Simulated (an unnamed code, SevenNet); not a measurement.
## Enthalpy of formation of zinc-blende ZnTe: levels of theory against measurement

Reference value: -0.61 eV/atom (measured, 298 K, no zero-point or thermal correction; as tabulated in Zhang et al. (2018), doi:10.1038/s41524-018-0065-z).

### Question
Put these levels in order of the enthalpy of formation that they give for zinc-blende ZnTe, smallest first: LDA (unnamed code), PBE0 (unnamed code), SevenNet-0 (SevenNet).

### Answer
PBE0 (-0.627 eV/atom), SevenNet-0 (-0.491 eV/atom), LDA (-0.395 eV/atom)

Differences against the reference: SevenNet-0 +0.119 eV/atom, LDA +0.215 eV/atom, PBE0 -0.017 eV/atom.

The measured value isn't corrected to a static lattice, so vibrations enter the comparison.  Density-functional levels without +SOC have no spin–orbit coupling, which shifts binding energies of heavy elements. Each level is taken at its own relaxed cell. Cutoffs and k meshes differ between the levels. The unnamed code's density-functional and Hartree–Fock values are scalar-relativistic unless marked +SOC, with PAW data made under PBE.

Machine-learned potentials (SevenNet-0) are trained on DFT data, which may include these solids.

Differences are worked out from the printed values.
